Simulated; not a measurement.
# AlNH₃ (quartet): PBE, r2SCAN, PBE0, B3LYP, wB97M-V, B2PLYP over a scan of the distance Al1–H4 along a hydrogen transfer, cc-pVTZ

How well do these functionals follow the top wave-function level for AlNH₃ (quartet) over a scan of the distance Al1–H4 along a hydrogen transfer?

Computed with an electronic-structure code, Gaussian basis. Level: cc-pVTZ, all electrons in the functionals, frozen cores in the correlation of double hybrids and RPA.

Plan: PBE, r2SCAN, PBE0, B3LYP, wB97M-V, B2PLYP, at 1.586 Å; 1.644 Å; 1.759 Å; 1.875 Å; 1.991 Å.

5 further runs of the same task are left out: 5 for a known fault of the program.

## (1) What is computed

The geometry derives from fragments relaxed apart (PBE0/def2-TZVP) and kept rigid, so it is no stationary point. A hydrogen atom is moved between rigid fragments.

5 atoms, charge 0, spin multiplicity 4.

Atoms are counted from 1 here; the program's logs count them from 0.

Bond lengths: Al1–H2 1.586 Å, Al1–H3 1.586 Å, Al1–H4 1.586 Å. Angles: H2–Al1–H3 120.0°, H2–Al1–H4 120.0°, H3–Al1–H4 120.0°.

No dispersion term is added; wB97M-V holds VV10 nonlocal correlation. B3LYP takes the VWN-RPA correlation.

The geometry shown and the zero of energy belong to the point 1.586 Å. The yardstick, UCCSDT(Q), and other wave-function levels (R restricted, U unrestricted, valence and pair active spaces) come from earlier runs.

## (2) PBE, 1.586 Å

File in.yaml:

```yaml
crystal:
  periodic: [false, false, false]
  atoms:
    - {symbol: Al, position_ang: [-0.964606, 0.000000, 0.000000]}
    - {symbol: H, position_ang: [-1.757530, 1.373384, 0.000000]}
    - {symbol: H, position_ang: [-1.757530, -1.373384, 0.000000]}
    - {symbol: H, position_ang: [0.621241, 0.000000, 0.000000]}
    - {symbol: N, position_ang: [2.066394, 0.000000, 0.000000]}
basis:
  gaussian: {orbitals: cc-pVTZ}
magnetization: {spin_polarized: true, initial_magnetization: 3}
hamiltonian: {xc: {name: PBE}}
output: {orbitals: {seedname: orbitals}}
```

Command:

```bash
> dft run in.yaml --threads 2 --pin off --events-out ev --progress --plain --max-ram 16896MiB --backend cuda --devices 0, --max-vram 18GiB
```

Log, cut to the lines that bear on the results:

```text
Functional definition: PBE
  name "PBE"
  cite "Perdew, Burke & Ernzerhof, Phys. Rev. Lett. 77, 3865 (1996) doi:10.1103/PhysRevLett.77.3865"
  parent pbe
[...]
628 factors; their error is unknown
[...]
mean field -8124.59228684 eV, -298.5732594951 hartree, gradient 6.5e-5 eV, S^2 3.755377; 0 other end points of the search recorded, 0 dependent functions left out
reference -8124.59232804 eV, -298.5732610088 hartree; 13, 10 occupied and 93, 96 virtual orbitals, 628 factors
Total energy: -8124.59232804 eV, -298.5732610088 hartree
```

It took 2 s on 1 × H100 (card shared with other runs) with 2 threads of AMD EPYC 7R13, shared host; peak host memory 0.79 GiB.

From the report: ⟨S²⟩ of the determinant 3.755 (pure quartet: 3.75).

## (3) PBE, 1.644 Å

File in.yaml:

```yaml
crystal:
  periodic: [false, false, false]
  atoms:
    - {symbol: Al, position_ang: [-0.965938, 0.000000, 0.000000]}
    - {symbol: H, position_ang: [-1.758862, 1.373384, 0.000000]}
    - {symbol: H, position_ang: [-1.758862, -1.373384, 0.000000]}
    - {symbol: H, position_ang: [0.678062, 0.000000, 0.000000]}
    - {symbol: N, position_ang: [2.065062, 0.000000, 0.000000]}
basis:
  gaussian: {orbitals: cc-pVTZ}
magnetization: {spin_polarized: true, initial_magnetization: 3}
hamiltonian: {xc: {name: PBE}}
output: {orbitals: {seedname: orbitals}}
```

Launched as before.

Log, cut to the lines that bear on the results:

```text
Functional definition: PBE
  name "PBE"
  cite "Perdew, Burke & Ernzerhof, Phys. Rev. Lett. 77, 3865 (1996) doi:10.1103/PhysRevLett.77.3865"
  parent pbe
[...]
628 factors; their error is unknown
[...]
mean field -8124.65181600 eV, -298.5754471513 hartree, gradient 9.5e-6 eV, S^2 3.755924; 3 other end points of the search recorded, 0 dependent functions left out
reference -8124.65185764 eV, -298.5754486816 hartree; 13, 10 occupied and 93, 96 virtual orbitals, 628 factors
Total energy: -8124.65185764 eV, -298.5754486816 hartree
```

It took 5.5 s on 1 × H100 (card shared with other runs) with 2 threads of AMD EPYC 7R13, shared host; peak host memory 0.79 GiB.

From the report: ⟨S²⟩ of the determinant 3.756 (pure quartet: 3.75).

From 1.586 Å: -0.060 eV.

## (4) PBE, 1.759 Å

File in.yaml:

```yaml
crystal:
  periodic: [false, false, false]
  atoms:
    - {symbol: Al, position_ang: [-0.968572, 0.000000, 0.000000]}
    - {symbol: H, position_ang: [-1.761495, 1.373384, 0.000000]}
    - {symbol: H, position_ang: [-1.761495, -1.373384, 0.000000]}
    - {symbol: H, position_ang: [0.790428, 0.000000, 0.000000]}
    - {symbol: N, position_ang: [2.062428, 0.000000, 0.000000]}
basis:
  gaussian: {orbitals: cc-pVTZ}
magnetization: {spin_polarized: true, initial_magnetization: 3}
hamiltonian: {xc: {name: PBE}}
output: {orbitals: {seedname: orbitals}}
```

Launched as before.

Log, cut to the lines that bear on the results:

```text
Functional definition: PBE
  name "PBE"
  cite "Perdew, Burke & Ernzerhof, Phys. Rev. Lett. 77, 3865 (1996) doi:10.1103/PhysRevLett.77.3865"
  parent pbe
[...]
628 factors; their error is unknown
[...]
mean field -8124.75931195 eV, -298.5793975546 hartree, gradient 3.3e-5 eV, S^2 3.756370; 3 other end points of the search recorded, 0 dependent functions left out
reference -8124.75935480 eV, -298.5793991290 hartree; 13, 10 occupied and 93, 96 virtual orbitals, 628 factors
Total energy: -8124.75935480 eV, -298.5793991290 hartree
```

Run time: 3.6 s. Hardware: 1 × H100 (card shared with other runs) with 2 threads of AMD EPYC 7R13, shared host; peak host memory 0.79 GiB.

From the report: ⟨S²⟩ of the determinant 3.756 (pure quartet: 3.75).

From 1.586 Å: -0.167 eV.

## (5) PBE, 1.875 Å

File in.yaml:

```yaml
crystal:
  periodic: [false, false, false]
  atoms:
    - {symbol: Al, position_ang: [-0.971228, 0.000000, 0.000000]}
    - {symbol: H, position_ang: [-1.764152, 1.373384, 0.000000]}
    - {symbol: H, position_ang: [-1.764152, -1.373384, 0.000000]}
    - {symbol: H, position_ang: [0.903772, 0.000000, 0.000000]}
    - {symbol: N, position_ang: [2.059772, 0.000000, 0.000000]}
basis:
  gaussian: {orbitals: cc-pVTZ}
magnetization: {spin_polarized: true, initial_magnetization: 3}
hamiltonian: {xc: {name: PBE}}
output: {orbitals: {seedname: orbitals}}
```

The command is unchanged.

Log, cut to the lines that bear on the results:

```text
Functional definition: PBE
  name "PBE"
  cite "Perdew, Burke & Ernzerhof, Phys. Rev. Lett. 77, 3865 (1996) doi:10.1103/PhysRevLett.77.3865"
  parent pbe
[...]
628 factors; their error is unknown
[...]
mean field -8124.86047435 eV, -298.5831152040 hartree, gradient 2.9e-5 eV, S^2 3.755973; 3 other end points of the search recorded, 0 dependent functions left out
reference -8124.86051828 eV, -298.5831168184 hartree; 13, 10 occupied and 93, 96 virtual orbitals, 628 factors
Total energy: -8124.86051828 eV, -298.5831168184 hartree
```

It took 2 s on 1 × H100 (card shared with other runs) with 2 threads of AMD EPYC 7R13, shared host; peak host memory 0.79 GiB.

From the report: ⟨S²⟩ of the determinant 3.756 (pure quartet: 3.75).

From 1.586 Å: -0.268 eV.

## (6) PBE, 1.991 Å

File in.yaml:

```yaml
crystal:
  periodic: [false, false, false]
  atoms:
    - {symbol: Al, position_ang: [-0.973885, 0.000000, 0.000000]}
    - {symbol: H, position_ang: [-1.766809, 1.373384, 0.000000]}
    - {symbol: H, position_ang: [-1.766809, -1.373384, 0.000000]}
    - {symbol: H, position_ang: [1.017115, 0.000000, 0.000000]}
    - {symbol: N, position_ang: [2.057115, 0.000000, 0.000000]}
basis:
  gaussian: {orbitals: cc-pVTZ}
magnetization: {spin_polarized: true, initial_magnetization: 3}
hamiltonian: {xc: {name: PBE}}
output: {orbitals: {seedname: orbitals}}
```

Same command.

Log, cut to the lines that bear on the results:

```text
Functional definition: PBE
  name "PBE"
  cite "Perdew, Burke & Ernzerhof, Phys. Rev. Lett. 77, 3865 (1996) doi:10.1103/PhysRevLett.77.3865"
  parent pbe
[...]
628 factors; their error is unknown
[...]
mean field -8124.83954975 eV, -298.5823462391 hartree, gradient 4.5e-5 eV, S^2 3.755449; 0 other end points of the search recorded, 0 dependent functions left out
reference -8124.83959424 eV, -298.5823478742 hartree; 13, 10 occupied and 93, 96 virtual orbitals, 628 factors
Total energy: -8124.83959424 eV, -298.5823478742 hartree
```

It took 1.5 s on 1 × H100 (card shared with other runs) with 2 threads of AMD EPYC 7R13, shared host; peak host memory 0.79 GiB.

From the report: ⟨S²⟩ of the determinant 3.755 (pure quartet: 3.75).

From 1.586 Å: -0.247 eV.

## (7) r2SCAN, 1.586 Å

File in.yaml:

```yaml
crystal:
  periodic: [false, false, false]
  atoms:
    - {symbol: Al, position_ang: [-0.964606, 0.000000, 0.000000]}
    - {symbol: H, position_ang: [-1.757530, 1.373384, 0.000000]}
    - {symbol: H, position_ang: [-1.757530, -1.373384, 0.000000]}
    - {symbol: H, position_ang: [0.621241, 0.000000, 0.000000]}
    - {symbol: N, position_ang: [2.066394, 0.000000, 0.000000]}
basis:
  gaussian: {orbitals: cc-pVTZ}
magnetization: {spin_polarized: true, initial_magnetization: 3}
hamiltonian: {xc: {name: r2SCAN}}
```

Launched as before.

Log, cut to the lines that bear on the results:

```text
Functional definition: r2SCAN
  name "r2SCAN"
  cite "Furness, Kaplan, Ning, Perdew & Sun, J. Phys. Chem. Lett. 11, 8208 (2020) doi:10.1021/acs.jpclett.0c02405"
  cite "Furness, Kaplan, Ning, Perdew & Sun, J. Phys. Chem. Lett. 11, 9248 (2020) doi:10.1021/acs.jpclett.0c03077"
  parent r2scan
[...]
628 factors; their error is unknown
[...]
mean field -8128.95469710 eV, -298.7335751150 hartree, gradient 8.3e-5 eV, S^2 3.761297; 0 other end points of the search recorded, 0 dependent functions left out
reference -8128.95471271 eV, -298.7335756886 hartree; 13, 10 occupied and 93, 96 virtual orbitals, 628 factors
Total energy: -8128.95471271 eV, -298.7335756886 hartree
```

It took 2.7 s on 1 × H100 (card shared with other runs) with 2 threads of AMD EPYC 7R13, shared host; peak host memory 0.81 GiB.

From the report: ⟨S²⟩ of the determinant 3.761 (pure quartet: 3.75).

## (8) r2SCAN, 1.644 Å

File in.yaml:

```yaml
crystal:
  periodic: [false, false, false]
  atoms:
    - {symbol: Al, position_ang: [-0.965938, 0.000000, 0.000000]}
    - {symbol: H, position_ang: [-1.758862, 1.373384, 0.000000]}
    - {symbol: H, position_ang: [-1.758862, -1.373384, 0.000000]}
    - {symbol: H, position_ang: [0.678062, 0.000000, 0.000000]}
    - {symbol: N, position_ang: [2.065062, 0.000000, 0.000000]}
basis:
  gaussian: {orbitals: cc-pVTZ}
magnetization: {spin_polarized: true, initial_magnetization: 3}
hamiltonian: {xc: {name: r2SCAN}}
```

Same command.

Log, cut to the lines that bear on the results:

```text
Functional definition: r2SCAN
  name "r2SCAN"
  cite "Furness, Kaplan, Ning, Perdew & Sun, J. Phys. Chem. Lett. 11, 8208 (2020) doi:10.1021/acs.jpclett.0c02405"
  cite "Furness, Kaplan, Ning, Perdew & Sun, J. Phys. Chem. Lett. 11, 9248 (2020) doi:10.1021/acs.jpclett.0c03077"
  parent r2scan
[...]
628 factors; their error is unknown
[...]
mean field -8128.98530328 eV, -298.7346998714 hartree, gradient 8.8e-5 eV, S^2 3.762733; 0 other end points of the search recorded, 0 dependent functions left out
reference -8128.98531897 eV, -298.7347004478 hartree; 13, 10 occupied and 93, 96 virtual orbitals, 628 factors
Total energy: -8128.98531897 eV, -298.7347004478 hartree
```

Wall time 2 s (1 × H100 (card shared with other runs) with 2 threads of AMD EPYC 7R13, shared host); peak host memory 0.81 GiB.

From the report: ⟨S²⟩ of the determinant 3.763 (pure quartet: 3.75).

From 1.586 Å: -0.031 eV.

## (9) r2SCAN, 1.759 Å

File in.yaml:

```yaml
crystal:
  periodic: [false, false, false]
  atoms:
    - {symbol: Al, position_ang: [-0.968572, 0.000000, 0.000000]}
    - {symbol: H, position_ang: [-1.761495, 1.373384, 0.000000]}
    - {symbol: H, position_ang: [-1.761495, -1.373384, 0.000000]}
    - {symbol: H, position_ang: [0.790428, 0.000000, 0.000000]}
    - {symbol: N, position_ang: [2.062428, 0.000000, 0.000000]}
basis:
  gaussian: {orbitals: cc-pVTZ}
magnetization: {spin_polarized: true, initial_magnetization: 3}
hamiltonian: {xc: {name: r2SCAN}}
output: {forces: true}
```

Same command.

Log:

```text
Functional definition: r2SCAN
  name "r2SCAN"
  cite "Furness, Kaplan, Ning, Perdew & Sun, J. Phys. Chem. Lett. 11, 8208 (2020) doi:10.1021/acs.jpclett.0c02405"
  cite "Furness, Kaplan, Ning, Perdew & Sun, J. Phys. Chem. Lett. 11, 9248 (2020) doi:10.1021/acs.jpclett.0c03077"
  parent r2scan
  parameter k0 = 0.174
  parameter k1 = 0.065
  parameter a1 = 4.9479
  exchange = r2scan_x(k0 = k0, k1 = k1, a1 = a1)
  correlation = r2scan_c
628 factors; their error is unknown
mean field evaluation 1: about -8127.8213 eV, gradient 1.5e1 eV
mean field evaluation 2: about -8127.5810 eV, gradient 1.7e1 eV
mean field evaluation 4: about -8129.0586 eV, gradient 6.0e-1 eV
mean field evaluation 8: about -8129.0469 eV, gradient 1.4e-1 eV
mean field evaluation 16: about -8129.0469 eV, gradient 2.6e-5 eV
mean field -8129.04693971 eV, -298.7369649686 hartree, gradient 2.6e-5 eV, S^2 3.764197; 0 other end points of the search recorded, 0 dependent functions left out
the calculation of the forces begins
reference -8129.04695567 eV, -298.7369655551 hartree; 13, 10 occupied and 93, 96 virtual orbitals, 628 factors
Total energy: -8129.04695567 eV, -298.7369655551 hartree
Atom 0 at    -0.968572     0.000000     0.000000 Å, force    -0.731994     0.000000     0.000000 eV/Å
Atom 1 at    -1.761495     1.373384     0.000000 Å, force    -0.094023     0.110575    -0.000000 eV/Å
Atom 2 at    -1.761495    -1.373384     0.000000 Å, force    -0.094023    -0.110575    -0.000000 eV/Å
Atom 3 at     0.790428     0.000000     0.000000 Å, force     0.670954     0.000000    -0.000000 eV/Å
Atom 4 at     2.062428     0.000000     0.000000 Å, force     0.249085     0.000000     0.000000 eV/Å
Dipole moment:    -0.163389    -0.000000     0.000000 e Å
```

Run time: 2.3 s. Hardware: 1 × H100 (card shared with other runs) with 2 threads of AMD EPYC 7R13, shared host; peak host memory 0.81 GiB.

From the report: ⟨S²⟩ of the determinant 3.764 (pure quartet: 3.75).

From 1.586 Å: -0.092 eV.

## (10) r2SCAN, 1.875 Å

File in.yaml:

```yaml
crystal:
  periodic: [false, false, false]
  atoms:
    - {symbol: Al, position_ang: [-0.971228, 0.000000, 0.000000]}
    - {symbol: H, position_ang: [-1.764152, 1.373384, 0.000000]}
    - {symbol: H, position_ang: [-1.764152, -1.373384, 0.000000]}
    - {symbol: H, position_ang: [0.903772, 0.000000, 0.000000]}
    - {symbol: N, position_ang: [2.059772, 0.000000, 0.000000]}
basis:
  gaussian: {orbitals: cc-pVTZ}
magnetization: {spin_polarized: true, initial_magnetization: 3}
hamiltonian: {xc: {name: r2SCAN}}
output: {forces: true}
```

Launched as before.

Log:

```text
Functional definition: r2SCAN
  name "r2SCAN"
  cite "Furness, Kaplan, Ning, Perdew & Sun, J. Phys. Chem. Lett. 11, 8208 (2020) doi:10.1021/acs.jpclett.0c02405"
  cite "Furness, Kaplan, Ning, Perdew & Sun, J. Phys. Chem. Lett. 11, 9248 (2020) doi:10.1021/acs.jpclett.0c03077"
  parent r2scan
  parameter k0 = 0.174
  parameter k1 = 0.065
  parameter a1 = 4.9479
  exchange = r2scan_x(k0 = k0, k1 = k1, a1 = a1)
  correlation = r2scan_c
628 factors; their error is unknown
mean field evaluation 1: about -8127.7867 eV, gradient 1.6e1 eV
mean field evaluation 2: about -8127.4901 eV, gradient 1.8e1 eV
mean field evaluation 4: about -8129.1421 eV, gradient 5.5e-1 eV
mean field evaluation 8: about -8129.1312 eV, gradient 1.4e-1 eV
mean field evaluation 16: about -8129.1313 eV, gradient 7.4e-5 eV
mean field -8129.13129680 eV, -298.7400650344 hartree, gradient 7.4e-5 eV, S^2 3.763168; 0 other end points of the search recorded, 0 dependent functions left out
the calculation of the forces begins
reference -8129.13131306 eV, -298.7400656319 hartree; 13, 10 occupied and 93, 96 virtual orbitals, 628 factors
Total energy: -8129.13131306 eV, -298.7400656319 hartree
Atom 0 at    -0.971228     0.000000     0.000000 Å, force    -0.739869     0.000000    -0.000000 eV/Å
Atom 1 at    -1.764152     1.373384     0.000000 Å, force    -0.124804     0.135803     0.000000 eV/Å
Atom 2 at    -1.764152    -1.373384     0.000000 Å, force    -0.124804    -0.135803     0.000000 eV/Å
Atom 3 at     0.903772     0.000000     0.000000 Å, force     0.624915     0.000000     0.000000 eV/Å
Atom 4 at     2.059772     0.000000     0.000000 Å, force     0.364562     0.000000    -0.000000 eV/Å
Dipole moment:    -0.163615     0.000000     0.000000 e Å
```

Run time: 1.7 s. Hardware: 1 × H100 (card shared with other runs) with 2 threads of AMD EPYC 7R13, shared host; peak host memory 0.82 GiB.

From the report: ⟨S²⟩ of the determinant 3.763 (pure quartet: 3.75).

From 1.586 Å: -0.177 eV.

## (11) r2SCAN, 1.991 Å

File in.yaml:

```yaml
crystal:
  periodic: [false, false, false]
  atoms:
    - {symbol: Al, position_ang: [-0.973885, 0.000000, 0.000000]}
    - {symbol: H, position_ang: [-1.766809, 1.373384, 0.000000]}
    - {symbol: H, position_ang: [-1.766809, -1.373384, 0.000000]}
    - {symbol: H, position_ang: [1.017115, 0.000000, 0.000000]}
    - {symbol: N, position_ang: [2.057115, 0.000000, 0.000000]}
basis:
  gaussian: {orbitals: cc-pVTZ}
magnetization: {spin_polarized: true, initial_magnetization: 3}
hamiltonian: {xc: {name: r2SCAN}}
```

Same command.

Log, cut to the lines that bear on the results:

```text
Functional definition: r2SCAN
  name "r2SCAN"
  cite "Furness, Kaplan, Ning, Perdew & Sun, J. Phys. Chem. Lett. 11, 8208 (2020) doi:10.1021/acs.jpclett.0c02405"
  cite "Furness, Kaplan, Ning, Perdew & Sun, J. Phys. Chem. Lett. 11, 9248 (2020) doi:10.1021/acs.jpclett.0c03077"
  parent r2scan
[...]
628 factors; their error is unknown
[...]
mean field -8129.12463026 eV, -298.7398200436 hartree, gradient 5.7e-5 eV, S^2 3.761589; 0 other end points of the search recorded, 0 dependent functions left out
reference -8129.12464672 eV, -298.7398206484 hartree; 13, 10 occupied and 93, 96 virtual orbitals, 628 factors
Total energy: -8129.12464672 eV, -298.7398206484 hartree
```

Wall time 1.7 s (1 × H100 (card shared with other runs) with 2 threads of AMD EPYC 7R13, shared host); peak host memory 0.81 GiB.

From the report: ⟨S²⟩ of the determinant 3.762 (pure quartet: 3.75).

From 1.586 Å: -0.170 eV.

## (12) PBE0, 1.586 Å

File in.yaml:

```yaml
crystal:
  periodic: [false, false, false]
  atoms:
    - {symbol: Al, position_ang: [-0.964606, 0.000000, 0.000000]}
    - {symbol: H, position_ang: [-1.757530, 1.373384, 0.000000]}
    - {symbol: H, position_ang: [-1.757530, -1.373384, 0.000000]}
    - {symbol: H, position_ang: [0.621241, 0.000000, 0.000000]}
    - {symbol: N, position_ang: [2.066394, 0.000000, 0.000000]}
basis:
  gaussian: {orbitals: cc-pVTZ}
magnetization: {spin_polarized: true, initial_magnetization: 3}
hamiltonian: {xc: {name: PBE0}}
output: {orbitals: {seedname: orbitals}}
```

Same command.

Log, cut to the lines that bear on the results:

```text
Functional definition: PBE0
  name "PBE0"
  cite "Adamo & Barone, J. Chem. Phys. 110, 6158 (1999) doi:10.1063/1.478522"
  cite "Perdew, Burke & Ernzerhof, Phys. Rev. Lett. 77, 3865 (1996) doi:10.1103/PhysRevLett.77.3865"
  parent pbe
[...]
643 factors; their error is unknown
[...]
mean field -8125.47953383 eV, -298.6058652204 hartree, gradient 1.4e-5 eV, S^2 3.759520; 0 other end points of the search recorded, 0 dependent functions left out
reference -8125.47956448 eV, -298.6058663468 hartree; 13, 10 occupied and 93, 96 virtual orbitals, 643 factors
Total energy: -8125.47956448 eV, -298.6058663468 hartree
```

It took 3.6 s on 1 × H100 (card shared with other runs) with 2 threads of AMD EPYC 7R13, shared host; peak host memory 0.81 GiB.

From the report: ⟨S²⟩ of the determinant 3.760 (pure quartet: 3.75).

## (13) PBE0, 1.644 Å

File in.yaml:

```yaml
crystal:
  periodic: [false, false, false]
  atoms:
    - {symbol: Al, position_ang: [-0.965938, 0.000000, 0.000000]}
    - {symbol: H, position_ang: [-1.758862, 1.373384, 0.000000]}
    - {symbol: H, position_ang: [-1.758862, -1.373384, 0.000000]}
    - {symbol: H, position_ang: [0.678062, 0.000000, 0.000000]}
    - {symbol: N, position_ang: [2.065062, 0.000000, 0.000000]}
basis:
  gaussian: {orbitals: cc-pVTZ}
magnetization: {spin_polarized: true, initial_magnetization: 3}
hamiltonian: {xc: {name: PBE0}}
output: {orbitals: {seedname: orbitals}}
```

The command is unchanged.

Log, cut to the lines that bear on the results:

```text
Functional definition: PBE0
  name "PBE0"
  cite "Adamo & Barone, J. Chem. Phys. 110, 6158 (1999) doi:10.1063/1.478522"
  cite "Perdew, Burke & Ernzerhof, Phys. Rev. Lett. 77, 3865 (1996) doi:10.1103/PhysRevLett.77.3865"
  parent pbe
[...]
643 factors; their error is unknown
[...]
mean field -8125.51210066 eV, -298.6070620294 hartree, gradient 1.3e-5 eV, S^2 3.760997; 0 other end points of the search recorded, 0 dependent functions left out
reference -8125.51213157 eV, -298.6070631653 hartree; 13, 10 occupied and 93, 96 virtual orbitals, 643 factors
Total energy: -8125.51213157 eV, -298.6070631653 hartree
```

Run time: 1.8 s. Hardware: 1 × H100 (card shared with other runs) with 2 threads of AMD EPYC 7R13, shared host; peak host memory 0.81 GiB.

From the report: ⟨S²⟩ of the determinant 3.761 (pure quartet: 3.75).

From 1.586 Å: -0.033 eV.

The fields below are evaluated on a grid from the run's orbitals.

Frontier orbitals at PBE0/cc-pVTZ (alpha spin), with the share of their density that lies nearest to each atom:

| orbital | energy (eV) | lies on |
| --- | --- | --- |
| HOMO | -6.09 | N5 37 %; H4 31 %; Al1 15 % |
| LUMO | -2.08 | Al1 49 %; H2, H3, H4 about 17 % each |

ELF in a plane through or near 5 of the atoms.

Values, 10 rows by 14 columns:
```
0.00 0.00 0.00 0.00 0.00 0.00 0.00 0.00 0.00 0.00 0.00 0.00 0.00 0.00
0.00 0.00 0.00 0.00 0.18 0.46 0.10 0.00 0.00 0.00 0.00 0.00 0.00 0.00
0.00 0.00 0.00 0.44 0.99 1.00 0.90 0.06 0.00 0.00 0.00 0.00 0.00 0.00
0.00 0.00 0.02 0.90 1.00 1.00 0.95 0.21 0.09 0.05 0.26 0.23 0.05 0.00
0.00 0.00 0.01 0.29 0.87 0.41 0.24 0.64 0.88 0.54 0.81 0.83 0.43 0.01
0.00 0.00 0.00 0.05 0.28 0.12 0.76 0.50 0.99 0.76 0.22 0.89 0.55 0.03
0.00 0.00 0.01 0.77 1.00 1.00 0.64 0.43 0.44 0.21 0.65 0.61 0.21 0.00
0.00 0.00 0.01 0.81 1.00 1.00 0.96 0.13 0.01 0.01 0.04 0.03 0.00 0.00
0.00 0.00 0.00 0.13 0.89 0.98 0.70 0.03 0.00 0.00 0.00 0.00 0.00 0.00
0.00 0.00 0.00 0.00 0.00 0.01 0.00 0.00 0.00 0.00 0.00 0.00 0.00 0.00
```
The map spans 10.0 Å across and 7.9 Å up, centred on the molecule. Atoms in the plane (x, y in Å): Al1 (-0.6, 0.0), H2 (-1.4, 1.4), H3 (-1.4, -1.4), H4 (1.0, 0.0), N5 (2.4, 0.0).

On the surface of density 0.002 e/bohr³ the electrostatic potential runs from -0.77 V near N5 to 3.69 V near Al1.

The spin density lies nearest to N5 82 %; H4 9 %.

(Part 1 of 3 ends here.)
